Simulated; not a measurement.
## PbCl2 (Pnma, No. 62)

Method: PBE (PAW).

Settings: plane-wave cutoff 520 eV, 8×6×4 k mesh (along the axes of the cell as run), Fermi–Dirac smearing 0.01 eV, scalar-relativistic PAW data made under PBE.

Cell: measured lattice: a = 7.620 Å, b = 4.534 Å, c = 9.045 Å, α = β = γ = 90.00°.

```json
{
 "band_gap": "3.70 eV",
 "smallest_direct_gap_on_the_k_points_sampled": "3.87 eV",
 "Γ–Γ gap": "4.37 eV"
}
```

Measured, for comparison: band gap 4.86 eV (temperature not stated, no zero-point or thermal correction; as tabulated in Jishi et al. (2016), arXiv:1606.03425).

Note: cell and atoms aren't relaxed at this level (largest force component 0.48 eV/Å, pressure 1.8 GPa).

Spin–orbit coupling is not included; with these elements it can move the gap by several tenths of an eV or more.

Computed values are for the static lattice.

Cost on a shared machine: about 2.6 core-minutes (a rough figure).
